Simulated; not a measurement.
Space group Fm-3m (No. 225); a = 5.4899 Å, b = 5.4899 Å, c = 5.4899 Å, α = 90.00°, β = 90.00°, γ = 90.00°

| atom | site | symmetry | x | y | z |
|---|---|---|---|---|---|
| Ba | 4a | m-3m | 0.0000 | 0.0000 | 0.0000 |
| O | 4b | m-3m | 0.5000 | 0.5000 | 0.5000 |
(The calculation used a cell of 2 atoms; values per cell refer to that cell.)

Problem. Estimate the lattice thermal conductivity at 300 K from a three-phonon Boltzmann calculation with natural isotopes, PBEsol density-functional theory (plane waves, PAW) (third-order constants from a 54-atom supercell out to 5.8 Å, harmonic mesh 6×6×6, k mesh 6×6×6, scattering mesh 15×15×15).

Solution. κ = 2.6 W/(m K). Four-phonon, boundary and defect scattering are left out; adding them would lower the computed value.

Computed at 300 K against measurement: lattice thermal conductivity 2.6 computed, 2.3 measured W/(m K) (+12 %; Cormac Toher, Corey Oses, Jose J. Plata et al., Physical Review Materials (2017), arXiv:1611.05714).

The program is a first-principles code.
